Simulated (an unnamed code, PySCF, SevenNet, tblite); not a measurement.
## Bulk modulus B0 of rock-salt LiF: levels of theory against measurement

Reference value: 76.3 GPa (measured, 0 K value with the zero-point phonon effect removed; as tabulated in Mejia-Rodriguez and Trickey (2018), arXiv:1807.09216).

```tsv
level (code)	value (GPa)	cell (Å³/atom)
GFN1-xTB (tblite)	43.9	8.91
SevenNet-l3i5	59.3	8.52
LDA (unnamed code)	(withheld)	7.47
PBE (unnamed code)	67.1	8.41
PBE-D3(BJ) (unnamed code)	74.6	8.00
MP2 (PySCF)	(withheld)	8.29
CCSD(T) (PySCF)	69.3 ± 2	8.17
```

Problem. What belongs in the gaps?

Solution. 
- LDA (unnamed code), value (GPa): 86.8
- MP2 (PySCF), value (GPa): 65.7 ± 2

Errors against the reference: GFN1-xTB -42 %, SevenNet-l3i5 -22 %, LDA +13.8 %, PBE -12.1 %, PBE-D3(BJ) -2.2 %, MP2 -13.9 %, CCSD(T) -9.2 %.

Closest of the ranked levels: PBE-D3(BJ) (-2.2 %). Among them GFN1-xTB (-42 %) misses by most. Of the ranked levels only PBE-D3(BJ) lands within 5 %.

A ± on a computed value is a rough bar: the spread of its extrapolation, a floor set from checks against published values, or a statistical error. MP2 and CCSD(T): the Li 1s shell, the only one that Li⁺ has, is left out of the correlation, and the ± doesn't cover this, so their misses aren't those of the full levels. GFN1-xTB: the method was fitted mainly to molecules. GFN1-xTB: the run uses a supercell at the zone centre in place of a k mesh. Each level is taken at its own relaxed cell. The unnamed code's density-functional and Hartree–Fock values are scalar-relativistic unless marked +SOC, with PAW data made under PBE.

Machine-learned potentials (SevenNet-l3i5) are trained on DFT data: a solid inside that data is no test of them.

Differences are worked out from the printed values.
